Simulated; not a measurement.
# B₂+ (doublet): PBE, BLYP, r2SCAN, B97M-V, PBE0, B3LYP, wB97M-V, B2PLYP over vertical gaps between states, def2-QZVPP

Aim: run B₂+ (doublet) with these functionals over vertical gaps between states, and hold them against the top wave-function level at the same points.

Method: def2-QZVPP, all electrons in the functionals, frozen cores in the correlation of double hybrids and RPA; program: unnamed code, Gaussian basis.

To be run: PBE, BLYP, r2SCAN, B97M-V, PBE0, B3LYP, wB97M-V, B2PLYP, at charge 1, doublet; charge 1, quartet.

**1. The geometry**

The geometry is a PBE0/def2-TZVP stationary point (not a proven minimum).

2 atoms, charge 1, spin multiplicity 2.

Atoms are counted from 1 here; the program's logs count them from 0.

Bond lengths: B1–B2 1.704 Å.

No dispersion term is added; B97M-V, wB97M-V hold VV10 nonlocal correlation. B3LYP takes the VWN-RPA correlation.

The geometry shown and the zero of energy belong to the point charge 1, doublet. The yardstick, UCCSD(T), and other wave-function levels (R restricted, U unrestricted, valence and pair active spaces) come from earlier runs.

**2. PBE, charge 1, doublet**

The input, in.yaml:

```yaml
crystal:
  periodic: [false, false, false]
  atoms:
    - {symbol: B, position_ang: [0.000000, 0.000000, 0.000000]}
    - {symbol: B, position_ang: [0.000000, 0.000000, 1.704200]}
basis:
  gaussian: {orbitals: "def2-QZVPP.json"}
total_charge: 1
magnetization: {spin_polarized: true, initial_magnetization: 1}
hamiltonian: {xc: {name: PBE}}
output: {orbitals: {seedname: orbitals}}
```

On the command line:

```bash
> dft run in.yaml --threads 1 --pin off --events-out ev --progress --plain --max-ram 2393MiB
```

Standard output:

```text
Functional definition: PBE
  name "PBE"
  cite "Perdew, Burke & Ernzerhof, Phys. Rev. Lett. 77, 3865 (1996) doi:10.1103/PhysRevLett.77.3865"
  parent pbe
  parameter kappa = 0.804
  parameter beta = 0.06672455060314922
  exchange = pbe_x(kappa = kappa, mu = beta*pi^2/3)
  correlation = pbe_c(beta = beta)
386 factors; their error is unknown
mean field evaluation 1: about -1331.9510 eV, gradient 1.2e1 eV
mean field evaluation 2: about -1332.5070 eV, gradient 8.7e0 eV
mean field evaluation 4: about -1333.1555 eV, gradient 9.4e-2 eV
mean field evaluation 8: about -1333.1513 eV, gradient 1.2e-2 eV
mean field evaluation 16: about -1333.2181 eV, gradient 4.6e-1 eV
mean field evaluation 32: about -1333.2947 eV, gradient 3.8e-5 eV
mean field evaluation 64: about -1333.2947 eV, gradient 6.4e-3 eV
mean field evaluation 96: about -1332.3695 eV, gradient 4.9e0 eV
mean field evaluation 128: about -1332.6475 eV, gradient 6.6e-1 eV
mean field evaluation 160: about -1333.2130 eV, gradient 4.6e-1 eV
mean field evaluation 192: about -1330.7833 eV, gradient 4.0e0 eV
mean field -1333.29472808 eV, -48.9976775172 hartree, gradient 3.6e-6 eV, S^2 1.278882; 18 other end points of the search recorded, 0 dependent functions left out
reference -1333.29476738 eV, -48.9976789614 hartree; 5, 4 occupied and 109, 110 virtual orbitals, 386 factors
Total energy: -1333.29476738 eV, -48.9976789614 hartree
```

It took 13 s on 1 thread of Arm Neoverse V2, shared host.

From the report: ⟨S²⟩ of the determinant 1.279 (pure doublet: 0.75). The determinant is far from a pure spin state, so its energy mixes those of several spin states (harmless only where they are near-degenerate, as at dissociation).

**3. PBE, charge 1, quartet**

in.yaml, as its differences from that of step 2:

```diff
@@ -8,3 +8,3 @@
 total_charge: 1
-magnetization: {spin_polarized: true, initial_magnetization: 1}
+magnetization: {spin_polarized: true, initial_magnetization: 3}
 hamiltonian: {xc: {name: PBE}}
```

Same command.

Standard output:

```text
Functional definition: PBE
  name "PBE"
  cite "Perdew, Burke & Ernzerhof, Phys. Rev. Lett. 77, 3865 (1996) doi:10.1103/PhysRevLett.77.3865"
  parent pbe
  parameter kappa = 0.804
  parameter beta = 0.06672455060314922
  exchange = pbe_x(kappa = kappa, mu = beta*pi^2/3)
  correlation = pbe_c(beta = beta)
386 factors; their error is unknown
mean field evaluation 1: about -1330.5246 eV, gradient 1.7e1 eV
mean field evaluation 2: about -1331.7160 eV, gradient 1.3e1 eV
mean field evaluation 4: about -1332.9298 eV, gradient 1.6e-1 eV
mean field evaluation 8: about -1332.9258 eV, gradient 6.9e-4 eV
mean field evaluation 16: about -1332.9258 eV, gradient 9.2e-6 eV
mean field evaluation 32: about -1332.9258 eV, gradient 5.5e-5 eV
mean field evaluation 64: about -1332.7043 eV, gradient 4.0e-1 eV
mean field -1332.92582522 eV, -48.9841205871 hartree, gradient 7.0e-6 eV, S^2 3.751172; 7 other end points of the search recorded, 0 dependent functions left out
reference -1332.92587004 eV, -48.9841222344 hartree; 6, 3 occupied and 108, 111 virtual orbitals, 386 factors
Total energy: -1332.92587004 eV, -48.9841222344 hartree
```

Wall time 4.7 s (1 thread of Arm Neoverse V2, shared host).

From the report: ⟨S²⟩ of the determinant 3.751 (pure quartet: 3.75).

From charge 1, doublet: +8.5 kcal/mol.

**4. BLYP, charge 1, doublet**

in.yaml, as its differences from that of step 3:

```diff
@@ -8,4 +8,3 @@
 total_charge: 1
-magnetization: {spin_polarized: true, initial_magnetization: 3}
-hamiltonian: {xc: {name: PBE}}
-output: {orbitals: {seedname: orbitals}}
+magnetization: {spin_polarized: true, initial_magnetization: 1}
+hamiltonian: {xc: {name: BLYP}}
```

The command is unchanged.

Standard output (excerpt; [...] marks lines left out):

```text
Functional definition: BLYP
  name "BLYP"
  cite "Becke, Phys. Rev. A 38, 3098 (1988) doi:10.1103/PhysRevA.38.3098"
  cite "Lee, Yang & Parr, Phys. Rev. B 37, 785 (1988) doi:10.1103/PhysRevB.37.785"
[...]
386 factors; their error is unknown
[...]
mean field -1335.33884514 eV, -49.0727974336 hartree, gradient 2.2e-5 eV, S^2 1.189959; 16 other end points of the search recorded, 0 dependent functions left out
reference -1335.33910543 eV, -49.0728069991 hartree; 5, 4 occupied and 109, 110 virtual orbitals, 386 factors
Total energy: -1335.33910543 eV, -49.0728069991 hartree
```

Wall time 11 s (1 thread of Arm Neoverse V2, shared host).

From the report: ⟨S²⟩ of the determinant 1.190 (pure doublet: 0.75).

**5. BLYP, charge 1, quartet**

in.yaml, as its differences from that of step 4:

```diff
@@ -8,3 +8,3 @@
 total_charge: 1
-magnetization: {spin_polarized: true, initial_magnetization: 1}
+magnetization: {spin_polarized: true, initial_magnetization: 3}
 hamiltonian: {xc: {name: BLYP}}
```

Same command.

Standard output (excerpt; [...] marks lines left out):

```text
Functional definition: BLYP
  name "BLYP"
  cite "Becke, Phys. Rev. A 38, 3098 (1988) doi:10.1103/PhysRevA.38.3098"
  cite "Lee, Yang & Parr, Phys. Rev. B 37, 785 (1988) doi:10.1103/PhysRevB.37.785"
[...]
386 factors; their error is unknown
[...]
mean field -1334.85925701 eV, -49.0551728948 hartree, gradient 1.2e-5 eV, S^2 3.751293; 7 other end points of the search recorded, 0 dependent functions left out
reference -1334.85952636 eV, -49.0551827936 hartree; 6, 3 occupied and 108, 111 virtual orbitals, 386 factors
Total energy: -1334.85952636 eV, -49.0551827936 hartree
```

It took 4.7 s on 1 thread of Arm Neoverse V2, shared host.

From the report: ⟨S²⟩ of the determinant 3.751 (pure quartet: 3.75).

From charge 1, doublet: +11.1 kcal/mol.

**6. r2SCAN, charge 1, doublet**

in.yaml, as its differences from that of step 5:

```diff
@@ -8,3 +8,3 @@
 total_charge: 1
-magnetization: {spin_polarized: true, initial_magnetization: 3}
-hamiltonian: {xc: {name: BLYP}}
+magnetization: {spin_polarized: true, initial_magnetization: 1}
+hamiltonian: {xc: {name: r2SCAN}}
```

Same command.

Standard output (excerpt; [...] marks lines left out):

```text
Functional definition: r2SCAN
  name "r2SCAN"
  cite "Furness, Kaplan, Ning, Perdew & Sun, J. Phys. Chem. Lett. 11, 8208 (2020) doi:10.1021/acs.jpclett.0c02405"
  cite "Furness, Kaplan, Ning, Perdew & Sun, J. Phys. Chem. Lett. 11, 9248 (2020) doi:10.1021/acs.jpclett.0c03077"
  parent r2scan
[...]
386 factors; their error is unknown
[...]
mean field -1334.74249601 eV, -49.0508820074 hartree, gradient 8.8e-6 eV, S^2 1.484702; 16 other end points of the search recorded, 0 dependent functions left out
reference -1334.74250956 eV, -49.0508825055 hartree; 5, 4 occupied and 109, 110 virtual orbitals, 386 factors
Total energy: -1334.74250956 eV, -49.0508825055 hartree
```

Wall time 27 s (1 thread of Arm Neoverse V2, shared host).

From the report: ⟨S²⟩ of the determinant 1.485 (pure doublet: 0.75). The determinant is far from a pure spin state, so its energy mixes those of several spin states (harmless only where they are near-degenerate, as at dissociation).

**7. r2SCAN, charge 1, quartet**

in.yaml, as its differences from that of step 6:

```diff
@@ -8,3 +8,3 @@
 total_charge: 1
-magnetization: {spin_polarized: true, initial_magnetization: 1}
+magnetization: {spin_polarized: true, initial_magnetization: 3}
 hamiltonian: {xc: {name: r2SCAN}}
```

Launched as before.

Standard output (excerpt; [...] marks lines left out):

```text
Functional definition: r2SCAN
  name "r2SCAN"
  cite "Furness, Kaplan, Ning, Perdew & Sun, J. Phys. Chem. Lett. 11, 8208 (2020) doi:10.1021/acs.jpclett.0c02405"
  cite "Furness, Kaplan, Ning, Perdew & Sun, J. Phys. Chem. Lett. 11, 9248 (2020) doi:10.1021/acs.jpclett.0c03077"
  parent r2scan
[...]
386 factors; their error is unknown
[...]
mean field -1334.57851169 eV, -49.0448556947 hartree, gradient 7.1e-6 eV, S^2 3.753032; 7 other end points of the search recorded, 0 dependent functions left out
reference -1334.57852592 eV, -49.0448562179 hartree; 6, 3 occupied and 108, 111 virtual orbitals, 386 factors
Total energy: -1334.57852592 eV, -49.0448562179 hartree
```

Wall time 10 s (1 thread of Arm Neoverse V2, shared host).

From the report: ⟨S²⟩ of the determinant 3.753 (pure quartet: 3.75).

From charge 1, doublet: +3.8 kcal/mol.

**8. B97M-V, charge 1, doublet**

in.yaml, as its differences from that of step 7:

```diff
@@ -8,3 +8,3 @@
 total_charge: 1
-magnetization: {spin_polarized: true, initial_magnetization: 3}
-hamiltonian: {xc: {name: r2SCAN}}
+magnetization: {spin_polarized: true, initial_magnetization: 1}
+hamiltonian: {xc: {name: B97M-V}}
```

Same command.

Standard output (excerpt; [...] marks lines left out):

```text
Functional definition: B97M-V
  name "B97M-V"
  cite "Mardirossian & Head-Gordon, J. Chem. Phys. 142, 074111 (2015) doi:10.1063/1.4907719"
  cite "Becke, J. Chem. Phys. 107, 8554 (1997) doi:10.1063/1.475007"
  cite "Vydrov & Van Voorhis, J. Chem. Phys. 133, 244103 (2010) doi:10.1063/1.3521275"
  # Of w^i u^j: cxij and so on, Table III.
[...]
  gx(w, u) = cx00 + cx01*u + cx02*u^2 + (cx10 + cx11*u)*w
  gss(w, u) = css00 + css02*u^2 + css10*w + (css32*w^3 + css42*w^4)*u^2
  gos(w, u) = cos00 + cos01*u + cos03*u^3 + cos10*w + cos32*w^3*u^2
[...]
      + integral(e_c_pw_mod_opposite_spin*gos(b97_w_opposite, b97_u_opposite)) + vv10(b, c)
386 factors; their error is unknown
[...]
mean field -1336.21021786 eV, -49.1048197904 hartree, gradient 3.1e-5 eV, S^2 1.243940; 13 other end points of the search recorded, 0 dependent functions left out
reference -1336.21027520 eV, -49.1048218976 hartree; 5, 4 occupied and 109, 110 virtual orbitals, 386 factors
Total energy: -1336.21027520 eV, -49.1048218976 hartree
```

Wall time 31 s (1 thread of Arm Neoverse V2, shared host).

From the report: ⟨S²⟩ of the determinant 1.244 (pure doublet: 0.75).

**9. B97M-V, charge 1, quartet**

in.yaml, as its differences from that of step 8:

```diff
@@ -8,3 +8,3 @@
 total_charge: 1
-magnetization: {spin_polarized: true, initial_magnetization: 1}
+magnetization: {spin_polarized: true, initial_magnetization: 3}
 hamiltonian: {xc: {name: B97M-V}}
```

Launched as before.

Standard output (excerpt; [...] marks lines left out):

```text
Functional definition: B97M-V
  name "B97M-V"
  cite "Mardirossian & Head-Gordon, J. Chem. Phys. 142, 074111 (2015) doi:10.1063/1.4907719"
  cite "Becke, J. Chem. Phys. 107, 8554 (1997) doi:10.1063/1.475007"
  cite "Vydrov & Van Voorhis, J. Chem. Phys. 133, 244103 (2010) doi:10.1063/1.3521275"
  # Of w^i u^j: cxij and so on, Table III.
[...]
  gx(w, u) = cx00 + cx01*u + cx02*u^2 + (cx10 + cx11*u)*w
  gss(w, u) = css00 + css02*u^2 + css10*w + (css32*w^3 + css42*w^4)*u^2
  gos(w, u) = cos00 + cos01*u + cos03*u^3 + cos10*w + cos32*w^3*u^2
[...]
      + integral(e_c_pw_mod_opposite_spin*gos(b97_w_opposite, b97_u_opposite)) + vv10(b, c)
386 factors; their error is unknown
[...]
mean field -1335.87189904 eV, -49.0923868033 hartree, gradient 1.8e-6 eV, S^2 3.752028; 7 other end points of the search recorded, 0 dependent functions left out
reference -1335.87196201 eV, -49.0923891174 hartree; 6, 3 occupied and 108, 111 virtual orbitals, 386 factors
Total energy: -1335.87196201 eV, -49.0923891174 hartree
```

Wall time 17 s (1 thread of Arm Neoverse V2, shared host).

From the report: ⟨S²⟩ of the determinant 3.752 (pure quartet: 3.75).

From charge 1, doublet: +7.8 kcal/mol.

**10. PBE0, charge 1, doublet**

in.yaml, as its differences from that of step 9:

```diff
@@ -8,3 +8,4 @@
 total_charge: 1
-magnetization: {spin_polarized: true, initial_magnetization: 3}
-hamiltonian: {xc: {name: B97M-V}}
+magnetization: {spin_polarized: true, initial_magnetization: 1}
+hamiltonian: {xc: {name: PBE0}}
+output: {orbitals: {seedname: orbitals}}
```

The command is unchanged.

Standard output (excerpt; [...] marks lines left out):

```text
Functional definition: PBE0
  name "PBE0"
  cite "Adamo & Barone, J. Chem. Phys. 110, 6158 (1999) doi:10.1063/1.478522"
  cite "Perdew, Burke & Ernzerhof, Phys. Rev. Lett. 77, 3865 (1996) doi:10.1103/PhysRevLett.77.3865"
  parent pbe
[...]
386 factors; their error is unknown
[...]
mean field -1333.54018744 eV, -49.0066979822 hartree, gradient 5.0e-6 eV, S^2 1.443622; 8 other end points of the search recorded, 0 dependent functions left out
reference -1333.54021708 eV, -49.0066990718 hartree; 5, 4 occupied and 109, 110 virtual orbitals, 386 factors
Total energy: -1333.54021708 eV, -49.0066990718 hartree
```

Wall time 6 s (1 thread of Arm Neoverse V2, shared host).

From the report: ⟨S²⟩ of the determinant 1.444 (pure doublet: 0.75). The determinant is far from a pure spin state, so its energy mixes those of several spin states (harmless only where they are near-degenerate, as at dissociation).

[end of part 1 of 2]
